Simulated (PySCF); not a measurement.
# F2 (fluorine) at wB97M-V/cc-pVTZ

What is the vertical ionisation energy of F2 (fluorine) at wB97M-V/cc-pVTZ? The job is set up through a Python script.

The calculation is run with PySCF 2.14.0.

1 further run of the same task is left out (set aside as unsound or not needed). Runs told in other sessions of the task aren't counted.

**What was measured.**

NIST CCCBDB; in doubt, as an older value, an estimate or one at odds with other calculations quotes, for the gas: vertical ionisation energy 15.7 eV.

The results are compared with them further down.

## Step 1: Starting point

F2: 2 atoms, total charge 0, spin state singlet. As SMILES, `FF`. Geometry: relaxed at PBE0-D4/def2-TZVP.

Bond lengths: F1–F2 1.376 Å.

## Step 2: A single-point energy at wB97M-V/cc-pVTZ

The input, input.py:

```python
from pyscf import gto, dft

molecule = gto.M(
    atom=[
    ('F', (-0.583900, 0.212400, -0.295000)),
    ('F', (0.583900, -0.212400, 0.295000)),
],
    max_memory=1860,
    charge=0,
    verbose=3,
    spin=0,
    basis='cc-pvtz',
)

ks = dft.RKS(molecule, xc='wb97m-v')
ks.nlcgrids.level = 1
ks.conv_tol = 1e-10
ks.grids.level = 5
ks.kernel()
if not ks.converged:
    ks = ks.newton().run(ks.mo_coeff, ks.mo_occ)

etot = ks.e_tot
print('E = %.10f Eh' % etot)
```

Command:

```console
OMP_NUM_THREADS=1 python input.py
```

Log:

```text
<dir> SyntaxWarning: invalid escape sequence '\W'
  S = {(paw_set(r)[0], bool(re.search(r"spin_orbit\W+true|paw_fr", str((r.get("files") or {}).get("input") or "")) or re.search("(?i)spin.orbit\W+(value\W+)?(true|yes)|value\W+spin-orbit", json.dumps(r.get("inputs"), default=str)))) for r in records}
converged SCF energy = -199.536724658255
E = -199.5367246583 Eh
```

Wall time 9.9 s (1 thread of Arm Neoverse V1, shared host); peak memory 0.32 GiB.

## Step 3: The doublet cation

The input, geometry.xyz:

```xyz
2
F2
F     -0.583900     0.212400    -0.295000
F      0.583900    -0.212400     0.295000
```

The input, calc.py:

```python
from pyscf import gto, dft

system = gto.M(
    atom='geometry.xyz',
    charge=1,
    verbose=3,
    max_memory=1860,
    basis='cc-pvtz',
    spin=1,
)

ks = dft.UKS(system, xc='wb97m-v')
ks.nlcgrids.level = 1
ks.grids.level = 5
ks.conv_tol = 1e-10
ks.kernel()
if not ks.converged:
    ks = ks.newton().run(ks.mo_coeff, ks.mo_occ)

energy = ks.e_tot
print('E(%s) = %.9f' % ('WB97M-V', energy))
```

Command:

```console
OMP_NUM_THREADS=1 python calc.py
```

Log:

```text
<dir> SyntaxWarning: invalid escape sequence '\W'
  S = {(paw_set(r)[0], bool(re.search(r"spin_orbit\W+true|paw_fr", str((r.get("files") or {}).get("input") or "")) or re.search("(?i)spin.orbit\W+(value\W+)?(true|yes)|value\W+spin-orbit", json.dumps(r.get("inputs"), default=str)))) for r in records}

WARN: HOMO -0.442225697885574 >= LUMO -0.442225697885572

converged SCF energy = -198.961256750105  <S^2> = 0.75280349  2S+1 = 2.0028015
E(WB97M-V) = -198.961256750
```

It took 16 s on 1 thread of Arm Neoverse V1, shared host; peak memory 0.33 GiB.

## Step 4: Summary of results

Level: wB97M-V/cc-pVTZ.

| quantity | value |
| --- | --- |
| singlet F2: total energy | -199.53672 Eh |
| singlet F2: dipole moment | 0.00 D |
| singlet F2: HOMO energy | -14.00 eV |
| singlet F2: LUMO energy | -0.27 eV |
| singlet F2: HOMO–LUMO gap | 13.74 eV |
| doublet cation: total energy | -198.96126 Eh |
| doublet cation: HOMO energy (highest over α and β) | -26.81 eV |
| doublet cation: LUMO energy (lowest over α and β) | -17.34 eV |
| doublet cation: ⟨S²⟩ | 0.753 |
| vertical ionisation energy (to the doublet cation) | 15.659 eV |

Removing an electron at fixed nuclei costs 15.66 eV (361 kcal/mol). The negative HOMO energy of the first species, 14.00 eV, lies 1.66 eV below that difference. The measured vertical value is 15.70 eV (NIST CCCBDB; in doubt, as an older value, an estimate or one at odds with other calculations): this level is 0.04 eV (0.3 %) too low.
